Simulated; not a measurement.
La2O3 (La2O3 or Ni2Al3 type, P-3m1), the unnamed program at the PBE level (PAW), all energies at zero smearing, with the estimated change up to a 700 eV cutoff added, with one set of potentials and settings (totals compare only within such a set). Cell of 5 atoms (2 La, 3 O): -14212.087 eV.

| element | reference phase | E (eV/atom) |
|---|---|---|
| La | P6_3/mmc, 4 atoms in the cell | -6250.0953 |
| O | C2/m, 4 atoms in the cell, spin-polarised | -565.0000 |

Formation energy per atom, worked out: (-14212.087 − 2×(-6250.0953) − 3×(-565.0000))/5 = -3.379 eV/atom (-326 kJ per mol of atoms), at 0 K, without zero-point energy or fitted corrections.

Measured, for comparison: ΔH_f (eV/atom) -3.72 [room temperature; 298 K; as given in Yubo Zhang, Daniil A. Kitchaev, Julia Yang et al., npj Computational Materials (2018), doi:10.1038/s41524-018-0065-z] against -3.38. The calculation is for a static lattice.

Symmetry was held in the PBE relaxation. The references are the lowest solids computed at this level, not always the standard phases (solids in place of the gases). Spin–orbit coupling is left out wherever it is not named.

Potentials: the later of the program's two PAW sets.
